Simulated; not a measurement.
# NO₂F: one molecule under many settings

Aim: run NO₂F under a spread of inputs, and see what each costs and gives.

Program: an electronic-structure code, Gaussian basis. Level of theory: the settings change from run to run. These are calculated values, not measurements.

### Step 1. The molecule

The structure was relaxed beforehand with PBE0-D4 in a triple-zeta def2 set.

SMILES `O=[N+]([O-])F`, 4 atoms, charge 0, spin multiplicity 1.

Atoms are counted from 1 here; the program's logs count them from 0.

Bond lengths: O1–N2 1.170 Å, N2–O3 1.170 Å, N2–F4 1.442 Å. Angles: O1–N2–O3 135.6°, O1–N2–F4 112.2°, O3–N2–F4 112.2°.

### Step 2. SPW92/6-31G*

Options: atoms shaken by 0.08 Å, a point charge of -1.00 e beside it, the search for lower states set to full.

in.yaml reads:

```yaml
crystal:
  periodic: [false, false, false]
  atoms:
    - {symbol: O, position_ang: [0.093327, 0.387967, 1.098199]}
    - {symbol: N, position_ang: [0.046277, -0.059916, 0.101973]}
    - {symbol: O, position_ang: [0.614043, -1.073465, -0.534247]}
    - {symbol: F, position_ang: [-0.768013, 0.692410, -0.727564]}
basis:
  gaussian: {orbitals: "6-31G*", point_charges: [{charge: -1.00, position_ang: [4.775, -0.953, 0.243]}]}
hamiltonian: {xc: {name: SPW92}}
scf: {lower_state_search: full}
```

Command:

```sh
$ dft run in.yaml --threads 4 --pin off --events-out ev --progress --plain --max-ram 10444MiB
```

Output:

```text
Functional definition: SPW92
  name "SPW92"
  cite "Dirac, Proc. Camb. Phil. Soc. 26, 376 (1930) doi:10.1017/S0305004100016108"
  cite "Slater, Phys. Rev. 81, 385 (1951) doi:10.1103/PhysRev.81.385"
  cite "Perdew & Wang, Phys. Rev. B 45, 13244 (1992) doi:10.1103/PhysRevB.45.13244"
  exchange = slater_x
  correlation = pw_c
574 factors; their error is unknown
mean field evaluation 1: about -8233.5319 eV, gradient 5.5e1 eV
mean field evaluation 2: about -8180.6636 eV, gradient 1.8e2 eV
mean field evaluation 4: about -8237.3236 eV, gradient 2.4e1 eV
mean field evaluation 8: about -8238.3665 eV, gradient 7.5e-2 eV
mean field evaluation 16: about -8233.5002 eV, gradient 5.5e1 eV
mean field -8238.33595121 eV, -302.7532620622 hartree, gradient 2.4e-5 eV, S^2 0.000000; 0 other end points of the search recorded, 0 dependent functions left out
reference -8238.33595913 eV, -302.7532623534 hartree; 16, 16 occupied and 44, 44 virtual orbitals, 574 factors
Total energy: -8238.33595913 eV, -302.7532623534 hartree
```

Wall time 0.2 s (4 threads of Intel Xeon Platinum 8259CL at 2.50GHz, shared host).

### Step 3. r2SCAN0/cc-pVTZ-DK

Set apart from the defaults: atoms shaken by 0.08 Å, D4 dispersion, the search for lower states set to light.

in.yaml reads:

```yaml
crystal:
  periodic: [false, false, false]
  atoms:
    - {symbol: O, position_ang: [0.139865, 0.485025, 1.106769]}
    - {symbol: N, position_ang: [0.093552, -0.080296, 0.028491]}
    - {symbol: O, position_ang: [0.362712, -1.150270, -0.356999]}
    - {symbol: F, position_ang: [-0.654439, 0.730907, -0.738034]}
basis:
  gaussian: {orbitals: cc-pVTZ-DK}
hamiltonian: {xc: {name: r2SCAN0}, dispersion: d4}
scf: {lower_state_search: light}
output: {forces: true}
```

Same command.

Output:

```text
Functional definition: r2SCAN0
  name "r2SCAN0"
  cite "Bursch, Neugebauer, Ehlert & Grimme, J. Chem. Phys. 156, 134105 (2022) doi:10.1063/5.0086040"
  cite "Furness, Kaplan, Ning, Perdew & Sun, J. Phys. Chem. Lett. 11, 8208 (2020) doi:10.1021/acs.jpclett.0c02405"
  cite "Furness, Kaplan, Ning, Perdew & Sun, J. Phys. Chem. Lett. 11, 9248 (2020) doi:10.1021/acs.jpclett.0c03077"
  parent r2scan
  parameter a = 0.25
  parameter k0 = 0.174
  parameter k1 = 0.065
  parameter a1 = 4.9479
  exchange = (1 - a)*r2scan_x(k0 = k0, k1 = k1, a1 = a1) + a*exact_x
  correlation = r2scan_c
658 factors; their error is unknown
mean field evaluation 1: about -8295.4852 eV, gradient 5.7e1 eV
mean field evaluation 2: about -8284.9768 eV, gradient 1.0e2 eV
mean field evaluation 4: about -8300.0291 eV, gradient 8.7e0 eV
mean field evaluation 8: about -8300.1591 eV, gradient 1.4e-1 eV
mean field evaluation 16: about -8300.1614 eV, gradient 5.2e-5 eV
mean field -8300.16135171 eV, -305.0253036240 hartree, gradient 5.3e-5 eV, S^2 0.000000; 0 other end points of the search recorded, 0 dependent functions left out
the calculation of the forces begins
reference -8300.16135409 eV, -305.0253037114 hartree; 16, 16 occupied and 104, 104 virtual orbitals, 658 factors
Total energy: -8300.17266397 eV, -305.0257193419 hartree
Relativity: scalar
Atom 0 at     0.139865     0.485025     1.106769 Å, force     1.501158    -2.126525    -1.471707 eV/Å
Atom 1 at     0.093552    -0.080296     0.028491 Å, force    -1.064549     1.096866     4.965481 eV/Å
Atom 2 at     0.362712    -1.150270    -0.356999 Å, force     0.301820     0.781937    -0.468774 eV/Å
Atom 3 at    -0.654439     0.730907    -0.738034 Å, force    -0.738429     0.247723    -3.025000 eV/Å
Dipole moment:    -0.008041    -0.011722    -0.129926 e Å
```

Run time: 1.2 s. Hardware: 4 threads of Intel Xeon Platinum 8259CL at 2.50GHz, shared host.

Largest force 5.195 eV/Å, dipole 0.63 D.

### Step 4. HF/ANO-RCC-VTZP

This run has unrestricted orbitals, density fitting with cc-pVTZ-jkfit.

in.yaml reads:

```yaml
crystal:
  periodic: [false, false, false]
  atoms:
    - {symbol: O, position_ang: [0.188308, 0.470090, 1.120184]}
    - {symbol: N, position_ang: [0.079777, -0.071816, 0.089168]}
    - {symbol: O, position_ang: [0.476620, -1.068612, -0.377039]}
    - {symbol: F, position_ang: [-0.744705, 0.670339, -0.832313]}
basis:
  gaussian: {orbitals: ANO-RCC-VTZP, fitting: {mean_field: cc-pVTZ-jkfit}}
magnetization: {spin_polarized: true, initial_magnetization: 0}
hamiltonian: {xc: {name: HF}}
```

The command is unchanged.

Output:

```text
Functional definition: HF
  name "HF"
  cite "Fock, Z. Phys. 61, 126 (1930) doi:10.1007/BF01340294"
  parent pbe
  exchange = exact_x
  correlation = 0
316 factors; integrals over basis functions are off by at most 3.9e-1 eV
mean field evaluation 1: about -8260.9632 eV, gradient 4.0e1 eV
mean field evaluation 2: about -8262.7853 eV, gradient 3.5e1 eV
mean field evaluation 4: about -8266.1926 eV, gradient 9.5e-1 eV
mean field evaluation 8: about -8266.2035 eV, gradient 1.1e-5 eV
mean field evaluation 16: about -8266.2207 eV, gradient 6.0e-3 eV
mean field evaluation 32: about -8266.2011 eV, gradient 4.8e-1 eV
mean field evaluation 64: about -8266.2035 eV, gradient 5.6e-4 eV
mean field -8266.22067438 eV, -303.7780067377 hartree, gradient 4.4e-5 eV, S^2 0.154786; 3 other end points of the search recorded, 0 dependent functions left out
reference -8266.22067438 eV, -303.7780067377 hartree; 16, 16 occupied and 104, 104 virtual orbitals, 316 factors
Total energy: -8266.22067438 eV, -303.7780067377 hartree
Relativity: scalar
```

Run time: 1.6 s. Hardware: 4 threads of Intel Xeon Platinum 8259CL at 2.50GHz, shared host.

⟨S²⟩ 0.155. The spin excess of 0.15 shows a contaminated determinant.

### Step 5. MP2/def2-SVPD

Set apart from the defaults: density fitting with def2-universal-jkfit, high accuracy.

in.yaml, as its differences from that of step 4:

```diff
@@ -8,4 +8,6 @@
 basis:
-  gaussian: {orbitals: ANO-RCC-VTZP, fitting: {mean_field: cc-pVTZ-jkfit}}
-magnetization: {spin_polarized: true, initial_magnetization: 0}
+  gaussian: {orbitals: def2-SVPD, fitting: {mean_field: def2-universal-jkfit}}
 hamiltonian: {xc: {name: HF}}
+correlation: {method: mp2}
+accuracy: high
+output: {forces: true}
```

Launched as before.

Output:

```text
Functional definition: HF
  name "HF"
  cite "Fock, Z. Phys. 61, 126 (1930) doi:10.1007/BF01340294"
  parent pbe
  exchange = exact_x
  correlation = 0
308 factors; integrals over basis functions are off by at most 2.1e-1 eV
mean field evaluation 1: about -8244.1757 eV, gradient 5.9e1 eV
mean field evaluation 2: about -8246.3159 eV, gradient 5.0e1 eV
mean field evaluation 4: about -8250.0201 eV, gradient 1.4e0 eV
mean field evaluation 8: about -8250.0318 eV, gradient 8.8e-9 eV
mean field -8250.03178154 eV, -303.1830758992 hartree, gradient 8.7e-9 eV, S^2 0.000000; 0 other end points of the search recorded, 0 dependent functions left out; unrestricted orbitals would lower it
4 core orbitals not correlated: weight in the atoms' cores, before any rotation towards them, 1.000 or more for the frozen orbitals, at most 0.000 for the correlated occupied ones
reference -8250.03178154 eV, -303.1830758992 hartree; 12, 12 occupied and 73, 73 virtual orbitals, 308 factors
second order -21.27667331 eV of doubles, -0.00000000 eV of singles
the calculation of the forces begins
Total energy: -8271.30845484 eV, -303.9649792213 hartree
Atom 0 at     0.188308     0.470090     1.120184 Å, force     0.115525     0.868482     1.512477 eV/Å
Atom 1 at     0.079777    -0.071816     0.089168 Å, force     0.096335    -0.086544     0.107493 eV/Å
Atom 2 at     0.476620    -1.068612    -0.377039 Å, force     0.553921    -1.471207    -0.764142 eV/Å
Atom 3 at    -0.744705     0.670339    -0.832313 Å, force    -0.765782     0.689269    -0.855827 eV/Å
Dipole moment:     0.064069    -0.057674     0.071609 e Å
```

It took 0.4 s on 4 threads of Intel Xeon Platinum 8259CL at 2.50GHz, shared host.

Largest force 1.748 eV/Å, dipole 0.54 D.

### Step 6. PBE0/6-31G

Options: a grid of angular degree 11, D4 dispersion.

in.yaml, as its differences from that of step 5:

```diff
@@ -8,6 +8,4 @@
 basis:
-  gaussian: {orbitals: def2-SVPD, fitting: {mean_field: def2-universal-jkfit}}
-hamiltonian: {xc: {name: HF}}
-correlation: {method: mp2}
-accuracy: high
+  gaussian: {orbitals: 6-31G, final_grid: {core_spheres: 5, valence_spheres: 4, degree: 11}}
+hamiltonian: {xc: {name: PBE0}, dispersion: d4}
 output: {forces: true}
```

Same command.

Output:

```text
Functional definition: PBE0
  name "PBE0"
  cite "Adamo & Barone, J. Chem. Phys. 110, 6158 (1999) doi:10.1063/1.478522"
  cite "Perdew, Burke & Ernzerhof, Phys. Rev. Lett. 77, 3865 (1996) doi:10.1103/PhysRevLett.77.3865"
  parent pbe
  parameter a = 0.25
  parameter kappa = 0.804
  parameter beta = 0.06672455060314922
  exchange = (1 - a)*pbe_x(kappa = kappa, mu = beta*pi^2/3) + a*exact_x
  correlation = pbe_c(beta = beta)
370 factors; integrals over basis functions are off by at most 1.0e-4 eV
mean field evaluation 1: about -8279.1484 eV, gradient 5.6e1 eV
mean field evaluation 2: about -8267.8921 eV, gradient 9.9e1 eV
mean field evaluation 4: about -8284.6755 eV, gradient 5.0e0 eV
mean field evaluation 8: about -8284.6992 eV, gradient 1.2e-1 eV
mean field evaluation 16: about -8284.6992 eV, gradient 2.0e-5 eV
mean field -8284.69917769 eV, -304.4570792093 hartree, gradient 2.0e-5 eV, S^2 0.000000; 0 other end points of the search recorded, 0 dependent functions left out
the calculation of the forces begins
reference -8284.69919609 eV, -304.4570798856 hartree; 16, 16 occupied and 20, 20 virtual orbitals, 370 factors
Total energy: -8284.73400819 eV, -304.4583592065 hartree
Atom 0 at     0.188308     0.470090     1.120184 Å, force     0.409602     1.635768     3.308966 eV/Å
Atom 1 at     0.079777    -0.071816     0.089168 Å, force    -0.661752     0.595797    -0.739732 eV/Å
Atom 2 at     0.476620    -1.068612    -0.377039 Å, force     1.313187    -3.186608    -1.383414 eV/Å
Atom 3 at    -0.744705     0.670339    -0.832313 Å, force    -1.061037     0.955043    -1.185819 eV/Å
Dipole moment:     0.036031    -0.032436     0.040272 e Å
```

Run time: 0.2 s. Hardware: 4 threads of Intel Xeon Platinum 8259CL at 2.50GHz, shared host.

Largest force 3.714 eV/Å, dipole 0.30 D.

### Step 7. B2PLYP/6-31G*

Options: atoms shaken by 0.15 Å, high accuracy.

in.yaml reads:

```yaml
crystal:
  periodic: [false, false, false]
  atoms:
    - {symbol: O, position_ang: [0.371516, 0.430171, 1.118826]}
    - {symbol: N, position_ang: [0.085690, 0.024408, 0.398572]}
    - {symbol: O, position_ang: [0.337515, -1.023065, -0.307517]}
    - {symbol: F, position_ang: [-0.693447, 0.715897, -0.792712]}
basis:
  gaussian: {orbitals: "6-31G*"}
hamiltonian: {xc: {name: B2PLYP}}
accuracy: high
output: {forces: true}
```

The command is unchanged.

Output:

```text
Functional definition: B2PLYP
  name "B2PLYP"
  cite "Grimme, J. Chem. Phys. 124, 034108 (2006) doi:10.1063/1.2148954"
  cite "Becke, Phys. Rev. A 38, 3098 (1988) doi:10.1103/PhysRevA.38.3098"
  cite "Lee, Yang & Parr, Phys. Rev. B 37, 785 (1988) doi:10.1103/PhysRevB.37.785"
  parameter a = 0.53
  parameter c = 0.27
  exchange = (1 - a)*b88_x + a*exact_x
  correlation = (1 - c)*lyp_c + c*(mp2_os + mp2_ss)
1169 factors; integrals over basis functions are off by at most 2.5e-9 eV
mean field evaluation 1: about -8268.3037 eV, gradient 5.4e1 eV
mean field evaluation 2: about -8268.3070 eV, gradient 5.4e1 eV
mean field evaluation 4: about -8273.0225 eV, gradient 9.6e0 eV
mean field evaluation 8: about -8273.1685 eV, gradient 3.6e-1 eV
mean field evaluation 16: about -8273.1687 eV, gradient 6.7e-5 eV
mean field -8273.16874060 eV, -304.0333434620 hartree, gradient 4.1e-8 eV, S^2 0.000000; 0 other end points of the search recorded, 0 dependent functions left out
4 core orbitals not correlated: weight in the atoms' cores, before any rotation towards them, 1.000 or more for the frozen orbitals, at most 0.000 for the correlated occupied ones
reference -8273.16875173 eV, -304.0333438710 hartree; 12, 12 occupied and 44, 44 virtual orbitals, 1169 factors
second order -22.89832810 eV of doubles, -0.00000000 eV of singles
the calculation of the forces begins
Total energy: -8279.35130032 eV, -304.2605483409 hartree
Atom 0 at     0.371516     0.430171     1.118826 Å, force    27.317458    42.469865    74.002277 eV/Å
Atom 1 at     0.085690     0.024408     0.398572 Å, force   -26.315311   -44.575512   -77.974328 eV/Å
Atom 2 at     0.337515    -1.023065    -0.307517 Å, force     0.082960    -0.243682     2.766928 eV/Å
Atom 3 at    -0.693447     0.715897    -0.792712 Å, force    -1.085106     2.349329     1.205123 eV/Å
Dipole moment:     0.178793     0.195841     0.657084 e Å
```

Wall time 2.6 s (4 threads of Intel Xeon Platinum 8259CL at 2.50GHz, shared host).

Largest force 93.592 eV/Å, dipole 3.40 D.

### Step 8. B3LYP5/def2-TZVPP

This run has atoms shaken by 0.15 Å, high accuracy.

in.yaml reads:

```yaml
crystal:
  periodic: [false, false, false]
  atoms:
    - {symbol: O, position_ang: [0.367974, 0.328213, 1.028765]}
    - {symbol: N, position_ang: [0.412639, 0.099582, -0.048946]}
    - {symbol: O, position_ang: [0.200323, -1.098266, -0.538062]}
    - {symbol: F, position_ang: [-0.815594, 0.516798, -0.771605]}
basis:
  gaussian: {orbitals: def2-TZVPP}
hamiltonian: {xc: {name: B3LYP5}}
accuracy: high
```

Same command.

Output:

```text
Functional definition: B3LYP5
  name "B3LYP5"
  cite "Stephens, Devlin, Chabalowski & Frisch, J. Phys. Chem. 98, 11623 (1994) doi:10.1021/j100096a001"
  cite "Becke, Phys. Rev. A 38, 3098 (1988) doi:10.1103/PhysRevA.38.3098"
  cite "Lee, Yang & Parr, Phys. Rev. B 37, 785 (1988) doi:10.1103/PhysRevB.37.785"
  cite "Vosko, Wilk & Nusair, Can. J. Phys. 58, 1200 (1980) doi:10.1139/p80-159"
  parameter a0 = 0.2
  parameter ax = 0.72
  parameter ac = 0.81
  exchange = (1 - a0 - ax)*slater_x + ax*b88_x + a0*exact_x
  correlation = (1 - ac)*vwn5_c + ac*lyp_c
2126 factors; integrals over basis functions are off by at most 3.7e-9 eV
mean field evaluation 1: about -8287.0611 eV, gradient 6.3e1 eV
mean field evaluation 2: about -8239.3213 eV, gradient 1.7e2 eV
mean field evaluation 4: about -8292.4325 eV, gradient 2.2e1 eV
mean field evaluation 8: about -8293.2785 eV, gradient 1.5e-1 eV
mean field evaluation 16: about -8293.2799 eV, gradient 5.4e-4 eV
mean field -8293.27991261 eV, -304.7724154014 hartree, gradient 5.8e-8 eV, S^2 0.000000; 0 other end points of the search recorded, 0 dependent functions left out
reference -8293.27993817 eV, -304.7724163407 hartree; 16, 16 occupied and 108, 108 virtual orbitals, 2126 factors
Total energy: -8293.27993817 eV, -304.7724163407 hartree
```

It took 2.4 s on 4 threads of Intel Xeon Platinum 8259CL at 2.50GHz, shared host; peak memory 0.38 GiB.

### Step 9. r2SCAN50/cc-pCVTZ

in.yaml reads:

```yaml
crystal:
  periodic: [false, false, false]
  atoms:
    - {symbol: O, position_ang: [0.188308, 0.470090, 1.120184]}
    - {symbol: N, position_ang: [0.079777, -0.071816, 0.089168]}
    - {symbol: O, position_ang: [0.476620, -1.068612, -0.377039]}
    - {symbol: F, position_ang: [-0.744705, 0.670339, -0.832313]}
basis:
  gaussian: {orbitals: cc-pCVTZ}
hamiltonian: {xc: {name: r2SCAN50}}
output: {forces: true}
```

The command is unchanged.

Output:

```text
Functional definition: r2SCAN50
  name "r2SCAN50"
  cite "Bursch, Neugebauer, Ehlert & Grimme, J. Chem. Phys. 156, 134105 (2022) doi:10.1063/5.0086040"
  cite "Furness, Kaplan, Ning, Perdew & Sun, J. Phys. Chem. Lett. 11, 8208 (2020) doi:10.1021/acs.jpclett.0c02405"
  cite "Furness, Kaplan, Ning, Perdew & Sun, J. Phys. Chem. Lett. 11, 9248 (2020) doi:10.1021/acs.jpclett.0c03077"
  parent r2scan
  parameter a = 0.5
  parameter k0 = 0.174
  parameter k1 = 0.065
  parameter a1 = 4.9479
  exchange = (1 - a)*r2scan_x(k0 = k0, k1 = k1, a1 = a1) + a*exact_x
  correlation = r2scan_c
924 factors; their error is unknown
mean field evaluation 1: about -8288.4479 eV, gradient 5.5e1 eV
mean field evaluation 2: about -8284.9692 eV, gradient 7.6e1 eV
mean field evaluation 4: about -8292.8341 eV, gradient 2.6e0 eV
mean field evaluation 8: about -8292.8461 eV, gradient 2.9e-2 eV
mean field evaluation 16: about -8292.8683 eV, gradient 8.5e-5 eV
mean field -8292.86828657 eV, -304.7572884236 hartree, gradient 2.3e-5 eV, S^2 0.000000; 0 other end points of the search recorded, 0 dependent functions left out
the calculation of the forces begins
reference -8292.86828837 eV, -304.7572884896 hartree; 16, 16 occupied and 156, 156 virtual orbitals, 924 factors
Total energy: -8292.86828837 eV, -304.7572884896 hartree
Atom 0 at     0.188308     0.470090     1.120184 Å, force    -0.176322    -0.796701    -1.555777 eV/Å
Atom 1 at     0.079777    -0.071816     0.089168 Å, force    -0.124937     0.112703    -0.139883 eV/Å
Atom 2 at     0.476620    -1.068612    -0.377039 Å, force    -0.606957     1.501575     0.680544 eV/Å
Atom 3 at    -0.744705     0.670339    -0.832313 Å, force     0.908216    -0.817577     1.015117 eV/Å
Dipole moment:     0.027777    -0.025007     0.031049 e Å
```

Wall time 1.7 s (4 threads of Intel Xeon Platinum 8259CL at 2.50GHz, shared host); peak memory 0.34 GiB.

Largest force 1.757 eV/Å, dipole 0.23 D.

### Step 10. B2GP-PLYP/cc-pVTZ-DK

Options: charge +1, multiplicity 2, density fitting with def2-universal-jkfit.

in.yaml, as its differences from that of step 9:

```diff
@@ -8,4 +8,5 @@
 basis:
-  gaussian: {orbitals: cc-pCVTZ}
-hamiltonian: {xc: {name: r2SCAN50}}
-output: {forces: true}
+  gaussian: {orbitals: cc-pVTZ-DK, fitting: {mean_field: def2-universal-jkfit}}
+total_charge: 1
+magnetization: {spin_polarized: true, initial_magnetization: 1}
+hamiltonian: {xc: {name: B2GP-PLYP}}
```

The command is unchanged.

Output:

```text
Functional definition: B2GP-PLYP
  name "B2GP-PLYP"
  cite "Karton, Tarnopolsky, Lamère, Schatz & Martin, J. Phys. Chem. A 112, 12868 (2008) doi:10.1021/jp801805p"
  cite "Becke, Phys. Rev. A 38, 3098 (1988) doi:10.1103/PhysRevA.38.3098"
  cite "Lee, Yang & Parr, Phys. Rev. B 37, 785 (1988) doi:10.1103/PhysRevB.37.785"
  parameter a = 0.65
  parameter c = 0.36
  exchange = (1 - a)*b88_x + a*exact_x
  correlation = (1 - c)*lyp_c + c*(mp2_os + mp2_ss)
308 factors; integrals over basis functions are off by at most 9.0e-1 eV
mean field evaluation 1: about -8270.6383 eV, gradient 3.8e1 eV
mean field evaluation 2: about -8270.6387 eV, gradient 3.8e1 eV
mean field evaluation 4: about -8274.6474 eV, gradient 7.8e0 eV
mean field evaluation 8: about -8274.9760 eV, gradient 3.8e-1 eV
mean field evaluation 16: about -8274.9819 eV, gradient 5.4e-2 eV
mean field evaluation 32: about -8275.5525 eV, gradient 2.0e-6 eV
mean field -8275.55245187 eV, -304.1209432354 hartree, gradient 1.9e-6 eV, S^2 0.912925; 4 other end points of the search recorded, 0 dependent functions left out
4 core orbitals not correlated: weight in the atoms' cores, before any rotation towards them, 1.000 or more for the frozen orbitals, at most 0.000 for the correlated occupied ones
reference -8275.55251359 eV, -304.1209455035 hartree; 12, 11 occupied and 104, 105 virtual orbitals, 308 factors
second order -26.51670859 eV of doubles, -0.00000000 eV of singles
Total energy: -8285.09852868 eV, -304.4717550875 hartree
Relativity: scalar
```

Run time: 3.3 s. Hardware: 4 threads of Intel Xeon Platinum 8259CL at 2.50GHz, shared host.

⟨S²⟩ 0.913. The spin excess of 0.16 shows a contaminated determinant.

### Step 11. The runs in one table

```csv
level,charge,multiplicity,geometry,functions,energy (eV),time
SPW92/6-31G*,0,1,"shaken, point charge",60,-8238.336,0.2 s
r2SCAN0/cc-pVTZ-DK,0,1,shaken,120,-8300.173,1.2 s
HF/ANO-RCC-VTZP,0,1,relaxed,120,-8266.221,1.6 s
MP2/def2-SVPD,0,1,relaxed,89,-8271.308,0.4 s
PBE0/6-31G,0,1,relaxed,36,-8284.734,0.2 s
B2PLYP/6-31G*,0,1,shaken,60,-8279.351,2.6 s
B3LYP5/def2-TZVPP,0,1,shaken,124,-8293.280,2.4 s
r2SCAN50/cc-pCVTZ,0,1,relaxed,172,-8292.868,1.7 s
B2GP-PLYP/cc-pVTZ-DK,1,2,relaxed,120,-8285.099,3.3 s
```

### Step 12. What came out

| quantity | value |
| --- | --- |
| runs | 9 |
| quickest | SPW92/6-31G*, 0.2 s |
| slowest | B2GP-PLYP/cc-pVTZ-DK, 3.3 s |
| spread of total energies, same state and geometry | 26.6 eV |
| dipole, same state and geometry | 0.23 to 0.54 D |

**Reading.** Run time spans a factor of 17, from SPW92/6-31G* to B2GP-PLYP/cc-pVTZ-DK. The jobs differ in tasks and options as well as level. At the PBE0-D4/def2-TZVP geometry and in the same state, runs without warnings or point charges leave forces up to 3.71 eV/Å (PBE0/6-31G), against 93.6 eV/Å where the atoms were moved.
